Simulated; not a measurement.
**AlP (triplet): wB97M-V, B2PLYP over vertical spin and charge gaps, def2-QZVPP**

How well do these functionals follow the top wave-function level for AlP (triplet) over vertical spin and charge gaps?

The runs use an electronic-structure code, Gaussian basis; def2-QZVPP, all electrons in the functionals, frozen cores in the correlation of double hybrids and RPA.

To be run: wB97M-V, B2PLYP, at charge 0, triplet; charge 0, singlet; charge 0, quintet; charge 1, doublet; charge 1, quartet.

2 further runs of the same task are left out: 2 set aside as unsound or not needed.

## 1. The geometry

The geometry is a PBE0/def2-TZVP stationary point (not a proven minimum).

2 atoms, charge 0, spin multiplicity 3.

Atoms are counted from 1 here; the program's logs count them from 0.

Bond lengths: Al1–P2 2.208 Å.

As a file:

```
Al    0.0000    0.0000    0.0000
P     0.0000    0.0000    2.2080
```

No dispersion term is added; wB97M-V holds VV10 nonlocal correlation.

The geometry shown and the zero of energy belong to the point charge 0, triplet. The yardstick, UCCSD(T), and other wave-function levels (R restricted, U unrestricted, valence and pair active spaces) come from earlier runs.

## 2. wB97M-V, charge 0, triplet

File in.yaml:

```yaml
crystal:
  periodic: [false, false, false]
  atoms:
    - {symbol: Al, position_ang: [0.000000, 0.000000, 0.000000]}
    - {symbol: P, position_ang: [0.000000, 0.000000, 2.208000]}
basis:
  gaussian: {orbitals: "def2-QZVPP.json"}
magnetization: {spin_polarized: true, initial_magnetization: 2}
hamiltonian: {xc: {name: wB97M-V}}
output: {orbitals: {seedname: orbitals}}
```

Run with:

```bash
$ dft run in.yaml --threads 2 --pin off --events-out ev --progress --plain --max-ram 24576MiB --backend cuda --devices 0, --max-vram 18GiB
```

Standard output:

```text
Functional definition: wB97M-V
  name "wB97M-V"
  cite "Mardirossian & Head-Gordon, J. Chem. Phys. 144, 214110 (2016) doi:10.1063/1.4952647"
  cite "Becke, J. Chem. Phys. 107, 8554 (1997) doi:10.1063/1.475007"
  cite "Vydrov & Van Voorhis, J. Chem. Phys. 133, 244103 (2010) doi:10.1063/1.3521275"
  # Of w^i u^j: cxij and so on, Table III.
  parameter omega = 0.3/bohr
  parameter cx = 0.15
  parameter cx01 = 1.007
  parameter cx10 = 0.259
  parameter css00 = 0.443
  parameter css04 = -1.437
  parameter css10 = -4.535
  parameter css20 = -3.390
  parameter css43 = 4.278
  parameter cos00 = 1.000
  parameter cos10 = 1.358
  parameter cos20 = 2.924
  parameter cos21 = -8.812
  parameter cos60 = -1.390
  parameter cos61 = 9.142
  parameter b = 6.0
  parameter c = 0.01
  gx(w, u) = 1 - cx + cx01*u + cx10*w
  gss(w, u) = css00 + css04*u^4 + css10*w + css20*w^2 + css43*w^4*u^3
  gos(w, u) = cos00 + cos10*w + (cos20 + cos21*u)*w^2 + (cos60 + cos61*u)*w^6
  exchange = spin_sum(e_x_unif_sr(omega)*gx(b97_w, b97_u_x)) + cx*exact_x_sr(omega) + exact_x_lr(omega)
  correlation = spin_sum(e_c_pw_mod_same_spin*gss(b97_w, b97_u_same))
      + integral(e_c_pw_mod_opposite_spin*gos(b97_w_opposite, b97_u_opposite)) + vv10(b, c)
700 factors; their error is unknown
153 factors; integrals over basis functions are off by at most 2.6e-5 eV
mean field evaluation 1: about -15881.8314 eV, gradient 1.2e1 eV
mean field evaluation 2: about -15882.2212 eV, gradient 1.1e1 eV
mean field evaluation 4: about -15883.0466 eV, gradient 3.5e-1 eV
mean field evaluation 8: about -15883.0588 eV, gradient 9.1e-2 eV
mean field evaluation 16: about -15883.0588 eV, gradient 6.5e-4 eV
mean field -15883.05884588 eV, -583.6916466623 hartree, gradient 6.4e-6 eV, S^2 2.008929; 1 other end points of the search recorded, 0 dependent functions left out
reference -15883.05888319 eV, -583.6916480334 hartree; 15, 13 occupied and 125, 127 virtual orbitals, 700 factors
Total energy: -15883.05888319 eV, -583.6916480334 hartree
```

Wall time 10 s (1 × H100 (card shared with other runs) with 2 threads of AMD EPYC 7R13, shared host); peak host memory 0.87 GiB.

From the report: ⟨S²⟩ of the determinant 2.009 (pure triplet: 2.00).

## 3. wB97M-V, charge 0, singlet

in.yaml, as its differences from that of step 2:

```diff
@@ -7,3 +7,3 @@
   gaussian: {orbitals: "def2-QZVPP.json"}
-magnetization: {spin_polarized: true, initial_magnetization: 2}
+magnetization: {spin_polarized: true, initial_magnetization: 0}
 hamiltonian: {xc: {name: wB97M-V}}
```

The command is unchanged.

Standard output:

```text
Functional definition: wB97M-V
  name "wB97M-V"
  cite "Mardirossian & Head-Gordon, J. Chem. Phys. 144, 214110 (2016) doi:10.1063/1.4952647"
  cite "Becke, J. Chem. Phys. 107, 8554 (1997) doi:10.1063/1.475007"
  cite "Vydrov & Van Voorhis, J. Chem. Phys. 133, 244103 (2010) doi:10.1063/1.3521275"
  # Of w^i u^j: cxij and so on, Table III.
  parameter omega = 0.3/bohr
  parameter cx = 0.15
  parameter cx01 = 1.007
  parameter cx10 = 0.259
  parameter css00 = 0.443
  parameter css04 = -1.437
  parameter css10 = -4.535
  parameter css20 = -3.390
  parameter css43 = 4.278
  parameter cos00 = 1.000
  parameter cos10 = 1.358
  parameter cos20 = 2.924
  parameter cos21 = -8.812
  parameter cos60 = -1.390
  parameter cos61 = 9.142
  parameter b = 6.0
  parameter c = 0.01
  gx(w, u) = 1 - cx + cx01*u + cx10*w
  gss(w, u) = css00 + css04*u^4 + css10*w + css20*w^2 + css43*w^4*u^3
  gos(w, u) = cos00 + cos10*w + (cos20 + cos21*u)*w^2 + (cos60 + cos61*u)*w^6
  exchange = spin_sum(e_x_unif_sr(omega)*gx(b97_w, b97_u_x)) + cx*exact_x_sr(omega) + exact_x_lr(omega)
  correlation = spin_sum(e_c_pw_mod_same_spin*gss(b97_w, b97_u_same))
      + integral(e_c_pw_mod_opposite_spin*gos(b97_w_opposite, b97_u_opposite)) + vv10(b, c)
700 factors; their error is unknown
153 factors; integrals over basis functions are off by at most 2.6e-5 eV
mean field evaluation 1: about -15879.0726 eV, gradient 1.8e1 eV
mean field evaluation 2: about -15874.0497 eV, gradient 3.3e1 eV
mean field evaluation 4: about -15882.1814 eV, gradient 7.9e-1 eV
mean field evaluation 8: about -15882.1980 eV, gradient 4.2e-2 eV
mean field evaluation 16: about -15882.1981 eV, gradient 3.1e-5 eV
mean field evaluation 32: about -15882.8714 eV, gradient 1.3e-1 eV
mean field evaluation 64: about -15882.1981 eV, gradient 1.3e-3 eV
mean field evaluation 96: about -15882.8724 eV, gradient 3.9e-6 eV
mean field -15882.87235463 eV, -583.6847932352 hartree, gradient 3.9e-6 eV, S^2 1.011493; 8 other end points of the search recorded, 0 dependent functions left out
reference -15882.87239203 eV, -583.6847946094 hartree; 14, 14 occupied and 126, 126 virtual orbitals, 700 factors
Total energy: -15882.87239203 eV, -583.6847946094 hartree
```

Wall time 16 s (1 × H100 (card shared with other runs) with 2 threads of AMD EPYC 7R13, shared host); peak host memory 0.88 GiB.

From the report: ⟨S²⟩ of the determinant 1.011 (pure singlet: 0.00). The determinant is far from a pure spin state, so its energy mixes those of several spin states (harmless only where they are near-degenerate, as at dissociation).

From charge 0, triplet: +18.0 kJ/mol.

## 4. wB97M-V, charge 0, quintet

in.yaml, as its differences from that of step 3:

```diff
@@ -7,3 +7,3 @@
   gaussian: {orbitals: "def2-QZVPP.json"}
-magnetization: {spin_polarized: true, initial_magnetization: 0}
+magnetization: {spin_polarized: true, initial_magnetization: 4}
 hamiltonian: {xc: {name: wB97M-V}}
```

Same command.

Standard output:

```text
Functional definition: wB97M-V
  name "wB97M-V"
  cite "Mardirossian & Head-Gordon, J. Chem. Phys. 144, 214110 (2016) doi:10.1063/1.4952647"
  cite "Becke, J. Chem. Phys. 107, 8554 (1997) doi:10.1063/1.475007"
  cite "Vydrov & Van Voorhis, J. Chem. Phys. 133, 244103 (2010) doi:10.1063/1.3521275"
  # Of w^i u^j: cxij and so on, Table III.
  parameter omega = 0.3/bohr
  parameter cx = 0.15
  parameter cx01 = 1.007
  parameter cx10 = 0.259
  parameter css00 = 0.443
  parameter css04 = -1.437
  parameter css10 = -4.535
  parameter css20 = -3.390
  parameter css43 = 4.278
  parameter cos00 = 1.000
  parameter cos10 = 1.358
  parameter cos20 = 2.924
  parameter cos21 = -8.812
  parameter cos60 = -1.390
  parameter cos61 = 9.142
  parameter b = 6.0
  parameter c = 0.01
  gx(w, u) = 1 - cx + cx01*u + cx10*w
  gss(w, u) = css00 + css04*u^4 + css10*w + css20*w^2 + css43*w^4*u^3
  gos(w, u) = cos00 + cos10*w + (cos20 + cos21*u)*w^2 + (cos60 + cos61*u)*w^6
  exchange = spin_sum(e_x_unif_sr(omega)*gx(b97_w, b97_u_x)) + cx*exact_x_sr(omega) + exact_x_lr(omega)
  correlation = spin_sum(e_c_pw_mod_same_spin*gss(b97_w, b97_u_same))
      + integral(e_c_pw_mod_opposite_spin*gos(b97_w_opposite, b97_u_opposite)) + vv10(b, c)
700 factors; their error is unknown
153 factors; integrals over basis functions are off by at most 2.6e-5 eV
mean field evaluation 1: about -15880.3806 eV, gradient 4.5e0 eV
mean field evaluation 2: about -15880.5806 eV, gradient 1.6e0 eV
mean field evaluation 4: about -15880.6488 eV, gradient 4.4e-1 eV
mean field evaluation 8: about -15880.6726 eV, gradient 1.1e-1 eV
mean field evaluation 16: about -15880.6728 eV, gradient 9.9e-5 eV
mean field -15880.67282400 eV, -583.6039619752 hartree, gradient 2.7e-5 eV, S^2 6.004514; 0 other end points of the search recorded, 0 dependent functions left out
reference -15880.67285920 eV, -583.6039632687 hartree; 16, 12 occupied and 124, 128 virtual orbitals, 700 factors
Total energy: -15880.67285920 eV, -583.6039632687 hartree
```

It took 8 s on 1 × H100 (card shared with other runs) with 2 threads of AMD EPYC 7R13, shared host; peak host memory 0.86 GiB.

From the report: ⟨S²⟩ of the determinant 6.005 (pure quintet: 6.00).

From charge 0, triplet: +230.2 kJ/mol.

## 5. wB97M-V, charge 1, doublet

in.yaml, as its differences from that of step 4:

```diff
@@ -7,3 +7,4 @@
   gaussian: {orbitals: "def2-QZVPP.json"}
-magnetization: {spin_polarized: true, initial_magnetization: 4}
+total_charge: 1
+magnetization: {spin_polarized: true, initial_magnetization: 1}
 hamiltonian: {xc: {name: wB97M-V}}
```

Launched as before.

Standard output:

```text
Functional definition: wB97M-V
  name "wB97M-V"
  cite "Mardirossian & Head-Gordon, J. Chem. Phys. 144, 214110 (2016) doi:10.1063/1.4952647"
  cite "Becke, J. Chem. Phys. 107, 8554 (1997) doi:10.1063/1.475007"
  cite "Vydrov & Van Voorhis, J. Chem. Phys. 133, 244103 (2010) doi:10.1063/1.3521275"
  # Of w^i u^j: cxij and so on, Table III.
  parameter omega = 0.3/bohr
  parameter cx = 0.15
  parameter cx01 = 1.007
  parameter cx10 = 0.259
  parameter css00 = 0.443
  parameter css04 = -1.437
  parameter css10 = -4.535
  parameter css20 = -3.390
  parameter css43 = 4.278
  parameter cos00 = 1.000
  parameter cos10 = 1.358
  parameter cos20 = 2.924
  parameter cos21 = -8.812
  parameter cos60 = -1.390
  parameter cos61 = 9.142
  parameter b = 6.0
  parameter c = 0.01
  gx(w, u) = 1 - cx + cx01*u + cx10*w
  gss(w, u) = css00 + css04*u^4 + css10*w + css20*w^2 + css43*w^4*u^3
  gos(w, u) = cos00 + cos10*w + (cos20 + cos21*u)*w^2 + (cos60 + cos61*u)*w^6
  exchange = spin_sum(e_x_unif_sr(omega)*gx(b97_w, b97_u_x)) + cx*exact_x_sr(omega) + exact_x_lr(omega)
  correlation = spin_sum(e_c_pw_mod_same_spin*gss(b97_w, b97_u_same))
      + integral(e_c_pw_mod_opposite_spin*gos(b97_w_opposite, b97_u_opposite)) + vv10(b, c)
700 factors; their error is unknown
153 factors; integrals over basis functions are off by at most 2.6e-5 eV
mean field evaluation 1: about -15870.3712 eV, gradient 2.2e1 eV
mean field evaluation 2: about -15868.3208 eV, gradient 3.0e1 eV
mean field evaluation 4: about -15874.4191 eV, gradient 9.3e-1 eV
mean field evaluation 8: about -15874.4343 eV, gradient 1.2e-1 eV
mean field evaluation 16: about -15874.4472 eV, gradient 1.5e-3 eV
mean field evaluation 32: about -15875.0634 eV, gradient 9.8e-2 eV
mean field evaluation 64: about -15874.4472 eV, gradient 1.7e-5 eV
mean field -15875.06379403 eV, -583.3978339257 hartree, gradient 4.8e-6 eV, S^2 1.760075; 4 other end points of the search recorded, 0 dependent functions left out
reference -15875.06383303 eV, -583.3978353589 hartree; 14, 13 occupied and 126, 127 virtual orbitals, 700 factors
Total energy: -15875.06383303 eV, -583.3978353589 hartree
```

It took 13 s on 1 × H100 (card shared with other runs) with 2 threads of AMD EPYC 7R13, shared host; peak host memory 0.87 GiB.

From the report: ⟨S²⟩ of the determinant 1.760 (pure doublet: 0.75). The determinant is far from a pure spin state, so its energy mixes those of several spin states (harmless only where they are near-degenerate, as at dissociation).

From charge 0, triplet: +771.4 kJ/mol.

## 6. wB97M-V, charge 1, quartet

in.yaml, as its differences from that of step 5:

```diff
@@ -8,3 +8,3 @@
 total_charge: 1
-magnetization: {spin_polarized: true, initial_magnetization: 1}
+magnetization: {spin_polarized: true, initial_magnetization: 3}
 hamiltonian: {xc: {name: wB97M-V}}
```

The command is unchanged.

Standard output:

```text
Functional definition: wB97M-V
  name "wB97M-V"
  cite "Mardirossian & Head-Gordon, J. Chem. Phys. 144, 214110 (2016) doi:10.1063/1.4952647"
  cite "Becke, J. Chem. Phys. 107, 8554 (1997) doi:10.1063/1.475007"
  cite "Vydrov & Van Voorhis, J. Chem. Phys. 133, 244103 (2010) doi:10.1063/1.3521275"
  # Of w^i u^j: cxij and so on, Table III.
  parameter omega = 0.3/bohr
  parameter cx = 0.15
  parameter cx01 = 1.007
  parameter cx10 = 0.259
  parameter css00 = 0.443
  parameter css04 = -1.437
  parameter css10 = -4.535
  parameter css20 = -3.390
  parameter css43 = 4.278
  parameter cos00 = 1.000
  parameter cos10 = 1.358
  parameter cos20 = 2.924
  parameter cos21 = -8.812
  parameter cos60 = -1.390
  parameter cos61 = 9.142
  parameter b = 6.0
  parameter c = 0.01
  gx(w, u) = 1 - cx + cx01*u + cx10*w
  gss(w, u) = css00 + css04*u^4 + css10*w + css20*w^2 + css43*w^4*u^3
  gos(w, u) = cos00 + cos10*w + (cos20 + cos21*u)*w^2 + (cos60 + cos61*u)*w^6
  exchange = spin_sum(e_x_unif_sr(omega)*gx(b97_w, b97_u_x)) + cx*exact_x_sr(omega) + exact_x_lr(omega)
  correlation = spin_sum(e_c_pw_mod_same_spin*gss(b97_w, b97_u_same))
      + integral(e_c_pw_mod_opposite_spin*gos(b97_w_opposite, b97_u_opposite)) + vv10(b, c)
700 factors; their error is unknown
153 factors; integrals over basis functions are off by at most 2.6e-5 eV
mean field evaluation 1: about -15873.6919 eV, gradient 1.6e1 eV
mean field evaluation 2: about -15874.8839 eV, gradient 1.1e1 eV
mean field evaluation 4: about -15875.3721 eV, gradient 3.7e-1 eV
mean field evaluation 8: about -15875.3850 eV, gradient 9.4e-2 eV
mean field evaluation 16: about -15875.3851 eV, gradient 2.7e-4 eV
mean field -15875.38507486 eV, -583.4096407785 hartree, gradient 5.8e-5 eV, S^2 3.756331; 0 other end points of the search recorded, 0 dependent functions left out
reference -15875.38511363 eV, -583.4096422033 hartree; 15, 12 occupied and 125, 128 virtual orbitals, 700 factors
Total energy: -15875.38511363 eV, -583.4096422033 hartree
```

Run time: 4.1 s. Hardware: 1 × H100 (card shared with other runs) with 2 threads of AMD EPYC 7R13, shared host; peak host memory 0.85 GiB.

From the report: ⟨S²⟩ of the determinant 3.756 (pure quartet: 3.75).

From charge 0, triplet: +740.4 kJ/mol.

[end of part 1 of 2]
